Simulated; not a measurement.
# H2F (doublet): the correlation ladder at distance H1–H2 along a hydrogen transfer = 0.928 Å, cc-pVDZ

How much of the correlation energy of H2F (doublet) does each wave-function method recover here?

Method: cc-pVDZ, core rule «outside noble gas», up to 1 orbitals frozen; program: unnamed code, Gaussian basis.

Plan: UHF; CCSD(T) on ROHF; CCSD(T) on UHF; BCCD(T) on ROHF; CISD; CCSDT(Q) on ROHF; CCSDT(Q) on UHF; CCSDTQ on ROHF; CCSDTQ on UHF; CASSCF and MRCISD+Q, 3 electrons in 3 orbitals; CASSCF and NEVPT2, 3 electrons in 3 orbitals; CASSCF and MRCISD+Q, 9 electrons in 6 orbitals; CASSCF and MRCISD+Q(relaxed), 9 electrons in 6 orbitals; CASSCF and NEVPT2, 9 electrons in 6 orbitals.

## Step 1: The system

The geometry derives from fragments relaxed apart (PBE0/def2-TZVP) and kept rigid, so it is no stationary point. A hydrogen atom is moved between rigid fragments.

3 atoms, charge 0, spin multiplicity 2.

Atoms are counted from 1 here; the program's logs count them from 0.

Bond lengths: H2–F3 0.973 Å.

In the tables R marks a restricted open-shell determinant and U an unrestricted one; 'pair' is the active space of 3 electrons in 3 orbitals; 'valence' is the active space of 9 electrons in 6 orbitals; energies count from the table's Hartree-Fock row.

## Step 2: UHF

File in.yaml:

```yaml
crystal:
  periodic: [false, false, false]
  atoms:
    - {symbol: H, position_ang: [0.000000, 0.000000, -0.943000]}
    - {symbol: H, position_ang: [0.000000, 0.000000, -0.015000]}
    - {symbol: F, position_ang: [0.000000, 0.000000, 0.958000]}
basis:
  gaussian: {orbitals: cc-pVDZ}
magnetization: {spin_polarized: true, initial_magnetization: 1}
hamiltonian: {xc: hf}
output: {orbitals: {seedname: orbitals}}
```

Run with:

```console
$ dft run in.yaml --threads 1 --pin off --events-out ev --progress --plain --max-ram 5632MiB --backend cpu
```

The program printed:

```text
Functional definition: HF
  name "HF"
  cite "Fock, Z. Phys. 61, 126 (1930) doi:10.1007/BF01340294"
  parent pbe
  exchange = exact_x
  correlation = 0
215 factors; integrals over basis functions are off by at most 1.6e-3 eV
mean field evaluation 1: about -2732.8862 eV, gradient 1.6e1 eV
mean field evaluation 2: about -2732.8868 eV, gradient 1.6e1 eV
mean field evaluation 4: about -2734.1496 eV, gradient 2.0e0 eV
mean field evaluation 8: about -2734.1884 eV, gradient 5.7e-4 eV
mean field -2734.18844167 eV, -100.4795719318 hartree, gradient 1.9e-5 eV, S^2 0.762882; 0 other end points of the search recorded, 0 dependent functions left out
reference -2734.18844167 eV, -100.4795719318 hartree; 6, 5 occupied and 18, 19 virtual orbitals, 215 factors
Total energy: -2734.18844167 eV, -100.4795719318 hartree
```

It took 0.16 s on 1 thread of AMD EPYC 7R13, shared host.

From the report: ⟨S²⟩ of the determinant 0.763 (pure doublet: 0.75).

## Step 3: CCSD(T) on ROHF

Edit in.yaml of step 2 so:

```diff
@@ -8,4 +8,4 @@
   gaussian: {orbitals: cc-pVDZ}
-magnetization: {spin_polarized: true, initial_magnetization: 1}
-hamiltonian: {xc: hf}
-output: {orbitals: {seedname: orbitals}}
+magnetization: {spin_polarized: false, initial_magnetization: 1}
+correlation: {method: ccsd_t, electrons: outside_noble_gas}
+output: {forces: true}
```

The command is unchanged.

The program printed:

```text
Functional definition: HF
  name "HF"
  cite "Fock, Z. Phys. 61, 126 (1930) doi:10.1007/BF01340294"
  parent pbe
  exchange = exact_x
  correlation = 0
215 factors; integrals over basis functions are off by at most 1.6e-3 eV
mean field evaluation 1: about -2732.7887 eV, gradient 2.2e1 eV
mean field evaluation 2: about -2732.7892 eV, gradient 2.2e1 eV
mean field evaluation 4: about -2734.0190 eV, gradient 1.8e0 eV
mean field evaluation 8: about -2734.0588 eV, gradient 5.2e-2 eV
mean field evaluation 16: about -2734.0511 eV, gradient 8.0e-1 eV
mean field evaluation 32: about -2730.2229 eV, gradient 1.5e-1 eV
mean field -2734.05887133 eV, -100.4748103096 hartree, gradient 2.6e-6 eV, S^2 0.750000; 0 other end points of the search recorded, 0 dependent functions left out
1 core orbitals not correlated: weight in the atoms' cores, before any rotation towards them, 1.000 or more for the frozen orbitals, at most 0.000 for the correlated occupied ones
reference -2734.05887133 eV, -100.4748103096 hartree; 5, 4 occupied and 18, 19 virtual orbitals, 215 factors
second order -5.76883301 eV of doubles, -0.06003263 eV of singles
cycle   1  -5.86173868 eV  change   -3.1e-2 eV  update   4.3e-2
cycle   2  -5.97930370 eV  change   -1.2e-1 eV  update   1.6e-2
cycle   3  -6.01619663 eV  change   -3.7e-2 eV  update   1.1e-2
cycle   4  -6.01175746 eV  change    4.4e-3 eV  update   4.0e-3
cycle   5  -6.01187989 eV  change   -1.2e-4 eV  update   1.2e-3
cycle   6  -6.01212710 eV  change   -2.5e-4 eV  update   2.3e-4
cycle   7  -6.01207281 eV  change    5.4e-5 eV  update   6.6e-5
cycle   8  -6.01206937 eV  change    3.4e-6 eV  update   2.0e-5
cycle   9  -6.01207374 eV  change   -4.4e-6 eV  update   6.0e-6
cycle  10  -6.01207320 eV  change    5.3e-7 eV  update   1.9e-6
perturbative correction -0.07067620 eV, -0.0025973024 hartree
the calculation of the forces begins
Total energy: -2740.14162073 eV, -100.6983472271 hartree
Atom 0 at     0.000000     0.000000    -0.943000 Å, force     0.000000     0.000000    -2.825645 eV/Å
Atom 1 at     0.000000     0.000000    -0.015000 Å, force    -0.000000    -0.000000     1.989841 eV/Å
Atom 2 at     0.000000     0.000000     0.958000 Å, force    -0.000000    -0.000000     0.835803 eV/Å
Dipole moment:    -0.000000     0.000000    -0.376855 e Å
```

Wall time 0.65 s (1 thread of AMD EPYC 7R13, shared host).

From the report: correlation -6.0827 eV; T1 0.021; largest double amplitude 0.05.

## Step 4: CCSD(T) on UHF

Edit in.yaml of step 3 so:

```diff
@@ -8,3 +8,3 @@
   gaussian: {orbitals: cc-pVDZ}
-magnetization: {spin_polarized: false, initial_magnetization: 1}
+magnetization: {spin_polarized: true, initial_magnetization: 1}
 correlation: {method: ccsd_t, electrons: outside_noble_gas}
```

Launched as before.

The program printed:

```text
Functional definition: HF
  name "HF"
  cite "Fock, Z. Phys. 61, 126 (1930) doi:10.1007/BF01340294"
  parent pbe
  exchange = exact_x
  correlation = 0
215 factors; integrals over basis functions are off by at most 1.6e-3 eV
mean field evaluation 1: about -2732.8862 eV, gradient 1.6e1 eV
mean field evaluation 2: about -2732.8868 eV, gradient 1.6e1 eV
mean field evaluation 4: about -2734.1496 eV, gradient 2.0e0 eV
mean field evaluation 8: about -2734.1884 eV, gradient 5.7e-4 eV
mean field evaluation 16: about -2734.1875 eV, gradient 1.4e-1 eV
mean field evaluation 32: about -2730.3262 eV, gradient 1.4e-1 eV
mean field -2734.18844167 eV, -100.4795719318 hartree, gradient 1.3e-6 eV, S^2 0.762882; 0 other end points of the search recorded, 0 dependent functions left out
1 core orbitals not correlated: weight in the atoms' cores, before any rotation towards them, 1.000 or more for the frozen orbitals, at most 0.000 for the correlated occupied ones
reference -2734.18844167 eV, -100.4795719318 hartree; 5, 4 occupied and 18, 19 virtual orbitals, 215 factors
second order -5.67971732 eV of doubles, -0.00000000 eV of singles
cycle   1  -5.74777734 eV  change   -6.8e-2 eV  update   3.9e-2
cycle   2  -5.86034675 eV  change   -1.1e-1 eV  update   1.3e-2
cycle   3  -5.88804220 eV  change   -2.8e-2 eV  update   6.9e-3
cycle   4  -5.88622324 eV  change    1.8e-3 eV  update   2.1e-3
cycle   5  -5.88612903 eV  change    9.4e-5 eV  update   9.0e-4
cycle   6  -5.88641274 eV  change   -2.8e-4 eV  update   3.4e-4
cycle   7  -5.88642957 eV  change   -1.7e-5 eV  update   1.1e-4
cycle   8  -5.88643218 eV  change   -2.6e-6 eV  update   3.4e-5
cycle   9  -5.88643427 eV  change   -2.1e-6 eV  update   8.7e-6
cycle  10  -5.88643257 eV  change    1.7e-6 eV  update   2.5e-6
perturbative correction -0.06767066 eV, -0.0024868509 hartree
the calculation of the forces begins
Total energy: -2740.14254490 eV, -100.6983811897 hartree
Atom 0 at     0.000000     0.000000    -0.943000 Å, force     0.000000     0.000000    -2.823741 eV/Å
Atom 1 at     0.000000     0.000000    -0.015000 Å, force     0.000000     0.000000     1.980961 eV/Å
Atom 2 at     0.000000     0.000000     0.958000 Å, force     0.000000    -0.000000     0.842781 eV/Å
Dipole moment:    -0.000000    -0.000000    -0.376573 e Å
```

Wall time 0.57 s (1 thread of AMD EPYC 7R13, shared host).

From the report: ⟨S²⟩ of the determinant 0.763 (pure doublet: 0.75); correlation -5.9541 eV; T1 0.011; largest double amplitude 0.05.

## Step 5: BCCD(T) on ROHF

Edit in.yaml of step 4 so:

```diff
@@ -8,4 +8,3 @@
   gaussian: {orbitals: cc-pVDZ}
-magnetization: {spin_polarized: true, initial_magnetization: 1}
-correlation: {method: ccsd_t, electrons: outside_noble_gas}
-output: {forces: true}
+magnetization: {spin_polarized: false, initial_magnetization: 1}
+correlation: {method: bccd_t, electrons: outside_noble_gas}
```

Same command.

The program printed:

```text
Functional definition: HF
  name "HF"
  cite "Fock, Z. Phys. 61, 126 (1930) doi:10.1007/BF01340294"
  parent pbe
  exchange = exact_x
  correlation = 0
215 factors; integrals over basis functions are off by at most 1.6e-3 eV
mean field evaluation 1: about -2732.7887 eV, gradient 2.2e1 eV
mean field evaluation 2: about -2732.7892 eV, gradient 2.2e1 eV
mean field evaluation 4: about -2734.0190 eV, gradient 1.8e0 eV
mean field evaluation 8: about -2734.0588 eV, gradient 5.2e-2 eV
mean field evaluation 16: about -2734.0511 eV, gradient 8.0e-1 eV
mean field evaluation 32: about -2730.2229 eV, gradient 1.5e-1 eV
mean field -2734.05887133 eV, -100.4748103096 hartree, gradient 2.6e-6 eV, S^2 0.750000; 0 other end points of the search recorded, 0 dependent functions left out
1 core orbitals not correlated: weight in the atoms' cores, before any rotation towards them, 1.000 or more for the frozen orbitals, at most 0.000 for the correlated occupied ones
reference -2734.05887133 eV, -100.4748103096 hartree; 5, 4 occupied and 18, 19 virtual orbitals, 215 factors
second order -5.76883301 eV of doubles, -0.06003263 eV of singles
cycle   1  -5.87785592 eV  change   -4.7e-2 eV  update   4.3e-2
cycle   2  -5.98443127 eV  change   -1.1e-1 eV  update   1.7e-2
cycle   3  -6.01963257 eV  change   -3.5e-2 eV  update   1.2e-2
cycle   4  -6.01143984 eV  change    8.2e-3 eV  update   5.1e-3
cycle   5  -6.00879423 eV  change    2.6e-3 eV  update   1.6e-3
cycle   6  -6.00881269 eV  change   -1.8e-5 eV  update   3.2e-4
cycle   7  -6.00875542 eV  change    5.7e-5 eV  update   7.6e-5
cycle   8  -6.00873078 eV  change    2.5e-5 eV  update   2.2e-5
cycle   9  -6.00873055 eV  change    2.3e-7 eV  update   6.1e-6
perturbative correction -0.07515929 eV, -0.0027620528 hartree
Total energy: -2740.14276116 eV, -100.6983891373 hartree
```

Wall time 0.52 s (1 thread of AMD EPYC 7R13, shared host).

From the report: correlation -6.0839 eV; largest double amplitude 0.05.

## Step 6: CISD

Edit in.yaml of step 5 so:

```diff
@@ -9,2 +9,2 @@
 magnetization: {spin_polarized: false, initial_magnetization: 1}
-correlation: {method: bccd_t, electrons: outside_noble_gas}
+correlation: {active_space: {ras: {orbitals: [4, 1, 18], electrons: 9, max_holes: 2, max_particles: 2}, fixed_orbitals: true}}
```

Launched as before.

The program printed:

```text
Functional definition: HF
  name "HF"
  cite "Fock, Z. Phys. 61, 126 (1930) doi:10.1007/BF01340294"
  parent pbe
  exchange = exact_x
  correlation = 0
215 factors; integrals over basis functions are off by at most 1.6e-3 eV
mean field evaluation 1: about -2732.7887 eV, gradient 2.2e1 eV
mean field evaluation 2: about -2732.7892 eV, gradient 2.2e1 eV
mean field evaluation 4: about -2734.0190 eV, gradient 1.8e0 eV
mean field evaluation 8: about -2734.0588 eV, gradient 5.2e-2 eV
mean field -2734.05887133 eV, -100.4748103096 hartree, gradient 2.6e-6 eV, S^2 0.750000; 0 other end points of the search recorded, 0 dependent functions left out
reference -2734.05887133 eV, -100.4748103096 hartree; 6, 5 occupied and 18, 19 virtual orbitals, 215 factors
state -2739.85768716 eV, -100.6879128610 hartree
Total energy: -2739.85768716 eV, -100.6879128610 hartree
```

Wall time 0.52 s (1 thread of AMD EPYC 7R13, shared host).

From the report: 3,800 determinants.

## Step 7: CCSDT(Q) on ROHF

Edit in.yaml of step 6 so:

```diff
@@ -9,2 +9,2 @@
 magnetization: {spin_polarized: false, initial_magnetization: 1}
-correlation: {active_space: {ras: {orbitals: [4, 1, 18], electrons: 9, max_holes: 2, max_particles: 2}, fixed_orbitals: true}}
+correlation: {method: ccsdt_q, electrons: outside_noble_gas}
```

Same command.

The program printed:

```text
Functional definition: HF
  name "HF"
  cite "Fock, Z. Phys. 61, 126 (1930) doi:10.1007/BF01340294"
  parent pbe
  exchange = exact_x
  correlation = 0
352 factors; integrals over basis functions are off by at most 2.1e-7 eV
mean field evaluation 1: about -2732.7887 eV, gradient 2.2e1 eV
mean field evaluation 2: about -2732.7892 eV, gradient 2.2e1 eV
mean field evaluation 4: about -2734.0190 eV, gradient 1.8e0 eV
mean field evaluation 8: about -2734.0589 eV, gradient 5.2e-2 eV
mean field evaluation 16: about -2734.0511 eV, gradient 8.0e-1 eV
mean field evaluation 32: about -2730.2229 eV, gradient 1.5e-1 eV
mean field -2734.05888465 eV, -100.4748107992 hartree, gradient 2.6e-6 eV, S^2 0.750000; 0 other end points of the search recorded, 0 dependent functions left out
1 core orbitals not correlated: weight in the atoms' cores, before any rotation towards them, 1.000 or more for the frozen orbitals, at most 0.000 for the correlated occupied ones
reference -2734.05888465 eV, -100.4748107992 hartree; 5, 4 occupied and 18, 19 virtual orbitals, 352 factors
second order -5.76885505 eV of doubles, -0.06003280 eV of singles
cycle   1  -5.86174601 eV  change   -3.1e-2 eV  update   4.7e-2
cycle   2  -6.02305070 eV  change   -1.6e-1 eV  update   2.0e-2
cycle   3  -6.10020006 eV  change   -7.7e-2 eV  update   1.4e-2
cycle   4  -6.08914261 eV  change    1.1e-2 eV  update   5.5e-3
cycle   5  -6.08637785 eV  change    2.8e-3 eV  update   2.3e-3
cycle   6  -6.08785240 eV  change   -1.5e-3 eV  update   6.5e-4
cycle   7  -6.08818832 eV  change   -3.4e-4 eV  update   2.3e-4
cycle   8  -6.08813792 eV  change    5.0e-5 eV  update   8.7e-5
cycle   9  -6.08808955 eV  change    4.8e-5 eV  update   3.0e-5
cycle  10  -6.08809720 eV  change   -7.7e-6 eV  update   1.1e-5
cycle  11  -6.08808893 eV  change    8.3e-6 eV  update   4.1e-6
cycle  12  -6.08809318 eV  change   -4.2e-6 eV  update   1.4e-6
cycle  13  -6.08809494 eV  change   -1.8e-6 eV  update   4.8e-7
cycle  14  -6.08809520 eV  change   -2.6e-7 eV  update   1.7e-7
perturbative correction -0.01203623 eV, -0.0004423233 hartree
Total energy: -2740.15901608 eV, -100.6989864944 hartree
```

Run time: 4 s. Hardware: 1 thread of AMD EPYC 7R13, shared host.

From the report: correlation -6.1001 eV; T1 0.021; largest double amplitude 0.05.

## Step 8: CCSDT(Q) on UHF

Edit in.yaml of step 7 so:

```diff
@@ -8,3 +8,3 @@
   gaussian: {orbitals: cc-pVDZ}
-magnetization: {spin_polarized: false, initial_magnetization: 1}
+magnetization: {spin_polarized: true, initial_magnetization: 1}
 correlation: {method: ccsdt_q, electrons: outside_noble_gas}
```

Launched as before.

The program printed:

```text
Functional definition: HF
  name "HF"
  cite "Fock, Z. Phys. 61, 126 (1930) doi:10.1007/BF01340294"
  parent pbe
  exchange = exact_x
  correlation = 0
352 factors; integrals over basis functions are off by at most 2.1e-7 eV
mean field evaluation 1: about -2732.8862 eV, gradient 1.6e1 eV
mean field evaluation 2: about -2732.8868 eV, gradient 1.6e1 eV
mean field evaluation 4: about -2734.1496 eV, gradient 2.0e0 eV
mean field evaluation 8: about -2734.1885 eV, gradient 5.7e-4 eV
mean field evaluation 16: about -2734.1875 eV, gradient 1.4e-1 eV
mean field evaluation 32: about -2730.3262 eV, gradient 1.4e-1 eV
mean field -2734.18845539 eV, -100.4795724361 hartree, gradient 1.3e-6 eV, S^2 0.762882; 0 other end points of the search recorded, 0 dependent functions left out
1 core orbitals not correlated: weight in the atoms' cores, before any rotation towards them, 1.000 or more for the frozen orbitals, at most 0.000 for the correlated occupied ones
reference -2734.18845539 eV, -100.4795724361 hartree; 5, 4 occupied and 18, 19 virtual orbitals, 352 factors
second order -5.67973823 eV of doubles, -0.00000000 eV of singles
cycle   1  -5.74778413 eV  change   -6.8e-2 eV  update   4.3e-2
cycle   2  -5.90068479 eV  change   -1.5e-1 eV  update   1.7e-2
cycle   3  -5.96403234 eV  change   -6.3e-2 eV  update   9.7e-3
cycle   4  -5.95914837 eV  change    4.9e-3 eV  update   3.2e-3
cycle   5  -5.95746423 eV  change    1.7e-3 eV  update   1.5e-3
cycle   6  -5.95826305 eV  change   -8.0e-4 eV  update   6.2e-4
cycle   7  -5.95883743 eV  change   -5.7e-4 eV  update   2.7e-4
cycle   8  -5.95884445 eV  change   -7.0e-6 eV  update   1.1e-4
cycle   9  -5.95880494 eV  change    4.0e-5 eV  update   3.7e-5
cycle  10  -5.95881199 eV  change   -7.1e-6 eV  update   1.2e-5
cycle  11  -5.95880557 eV  change    6.4e-6 eV  update   4.4e-6
cycle  12  -5.95880879 eV  change   -3.2e-6 eV  update   1.5e-6
cycle  13  -5.95881026 eV  change   -1.5e-6 eV  update   5.1e-7
cycle  14  -5.95881038 eV  change   -1.2e-7 eV  update   2.0e-7
perturbative correction -0.01197171 eV, -0.0004399521 hartree
Total energy: -2740.15923748 eV, -100.6989946307 hartree
```

Wall time 3.4 s (1 thread of AMD EPYC 7R13, shared host).

From the report: ⟨S²⟩ of the determinant 0.763 (pure doublet: 0.75); correlation -5.9708 eV; T1 0.010; largest double amplitude 0.05.

## Step 9: CCSDTQ on ROHF

Edit in.yaml of step 8 so:

```diff
@@ -8,3 +8,3 @@
   gaussian: {orbitals: cc-pVDZ}
-magnetization: {spin_polarized: true, initial_magnetization: 1}
-correlation: {method: ccsdt_q, electrons: outside_noble_gas}
+magnetization: {spin_polarized: false, initial_magnetization: 1}
+correlation: {method: ccsdtq, electrons: outside_noble_gas}
```

Run with:

```console
$ dft run in.yaml --threads 2 --pin off --events-out ev --progress --plain --max-ram 16896MiB --backend cuda --devices 0, --max-vram 18GiB
```

The program printed:

```text
Functional definition: HF
  name "HF"
  cite "Fock, Z. Phys. 61, 126 (1930) doi:10.1007/BF01340294"
  parent pbe
  exchange = exact_x
  correlation = 0
352 factors; integrals over basis functions are off by at most 2.1e-7 eV
mean field evaluation 1: about -2732.7887 eV, gradient 2.2e1 eV
mean field evaluation 2: about -2732.7892 eV, gradient 2.2e1 eV
mean field evaluation 4: about -2734.0190 eV, gradient 1.8e0 eV
mean field evaluation 8: about -2734.0589 eV, gradient 5.2e-2 eV
mean field evaluation 16: about -2734.0511 eV, gradient 8.0e-1 eV
mean field evaluation 32: about -2730.2229 eV, gradient 1.5e-1 eV
mean field -2734.05888465 eV, -100.4748107992 hartree, gradient 2.6e-6 eV, S^2 0.750000; 0 other end points of the search recorded, 0 dependent functions left out
1 core orbitals not correlated: weight in the atoms' cores, before any rotation towards them, 1.000 or more for the frozen orbitals, at most 0.000 for the correlated occupied ones
reference -2734.05888465 eV, -100.4748107992 hartree; 5, 4 occupied and 18, 19 virtual orbitals, 352 factors
second order -5.76885505 eV of doubles, -0.06003280 eV of singles
cycle   1  -5.86174716 eV  change   -3.1e-2 eV  update   4.7e-2
cycle   2  -6.03715403 eV  change   -1.8e-1 eV  update   2.0e-2
cycle   3  -6.11336478 eV  change   -7.6e-2 eV  update   1.4e-2
cycle   4  -6.09954389 eV  change    1.4e-2 eV  update   5.3e-3
cycle   5  -6.09784424 eV  change    1.7e-3 eV  update   2.7e-3
cycle   6  -6.09968299 eV  change   -1.8e-3 eV  update   8.0e-4
cycle   7  -6.09970236 eV  change   -1.9e-5 eV  update   3.2e-4
cycle   8  -6.09958924 eV  change    1.1e-4 eV  update   1.2e-4
cycle   9  -6.09958677 eV  change    2.5e-6 eV  update   4.6e-5
cycle  10  -6.09961066 eV  change   -2.4e-5 eV  update   1.9e-5
cycle  11  -6.09959200 eV  change    1.9e-5 eV  update   8.2e-6
cycle  12  -6.09959605 eV  change   -4.1e-6 eV  update   2.9e-6
cycle  13  -6.09959738 eV  change   -1.3e-6 eV  update   1.6e-6
cycle  14  -6.09959698 eV  change    4.0e-7 eV  update   5.5e-7
Total energy: -2740.15848163 eV, -100.6989668539 hartree
```

Run time: 13 s. Hardware: 1 × H100 (card shared with other runs) with 2 threads of AMD EPYC 7R13, shared host; peak host memory 0.85 GiB.

From the report: correlation -6.0996 eV; T1 0.021; largest double amplitude 0.05.

## Step 10: CCSDTQ on UHF

Edit in.yaml of step 9 so:

```diff
@@ -8,3 +8,3 @@
   gaussian: {orbitals: cc-pVDZ}
-magnetization: {spin_polarized: false, initial_magnetization: 1}
+magnetization: {spin_polarized: true, initial_magnetization: 1}
 correlation: {method: ccsdtq, electrons: outside_noble_gas}
```

Same command.

The program printed:

```text
Functional definition: HF
  name "HF"
  cite "Fock, Z. Phys. 61, 126 (1930) doi:10.1007/BF01340294"
  parent pbe
  exchange = exact_x
  correlation = 0
352 factors; integrals over basis functions are off by at most 2.1e-7 eV
mean field evaluation 1: about -2732.8862 eV, gradient 1.6e1 eV
mean field evaluation 2: about -2732.8868 eV, gradient 1.6e1 eV
mean field evaluation 4: about -2734.1496 eV, gradient 2.0e0 eV
mean field evaluation 8: about -2734.1885 eV, gradient 5.7e-4 eV
mean field evaluation 16: about -2734.1875 eV, gradient 1.4e-1 eV
mean field evaluation 32: about -2730.3262 eV, gradient 1.4e-1 eV
mean field -2734.18845539 eV, -100.4795724361 hartree, gradient 1.3e-6 eV, S^2 0.762882; 0 other end points of the search recorded, 0 dependent functions left out
1 core orbitals not correlated: weight in the atoms' cores, before any rotation towards them, 1.000 or more for the frozen orbitals, at most 0.000 for the correlated occupied ones
reference -2734.18845539 eV, -100.4795724361 hartree; 5, 4 occupied and 18, 19 virtual orbitals, 352 factors
second order -5.67973823 eV of doubles, -0.00000000 eV of singles
cycle   1  -5.74778527 eV  change   -6.8e-2 eV  update   4.3e-2
cycle   2  -5.91401244 eV  change   -1.7e-1 eV  update   1.8e-2
cycle   3  -5.97636332 eV  change   -6.2e-2 eV  update   1.0e-2
cycle   4  -5.96961824 eV  change    6.7e-3 eV  update   3.2e-3
cycle   5  -5.96880677 eV  change    8.1e-4 eV  update   1.7e-3
cycle   6  -5.96980636 eV  change   -1.0e-3 eV  update   7.1e-4
cycle   7  -5.97009094 eV  change   -2.8e-4 eV  update   3.4e-4
cycle   8  -5.97008421 eV  change    6.7e-6 eV  update   1.5e-4
cycle   9  -5.97011087 eV  change   -2.7e-5 eV  update   5.7e-5
cycle  10  -5.97013239 eV  change   -2.2e-5 eV  update   2.1e-5
cycle  11  -5.97011232 eV  change    2.0e-5 eV  update   1.0e-5
cycle  12  -5.97011658 eV  change   -4.3e-6 eV  update   3.4e-6
cycle  13  -5.97011721 eV  change   -6.2e-7 eV  update   1.6e-6
cycle  14  -5.97011671 eV  change    5.0e-7 eV  update   5.4e-7
Total energy: -2740.15857210 eV, -100.6989701784 hartree
```

It took 10 s on 1 × H100 (card shared with other runs) with 2 threads of AMD EPYC 7R13, shared host; peak host memory 0.85 GiB.

From the report: ⟨S²⟩ of the determinant 0.763 (pure doublet: 0.75); correlation -5.9701 eV; T1 0.010; largest double amplitude 0.05.

(Continued in part 2 of 2.)
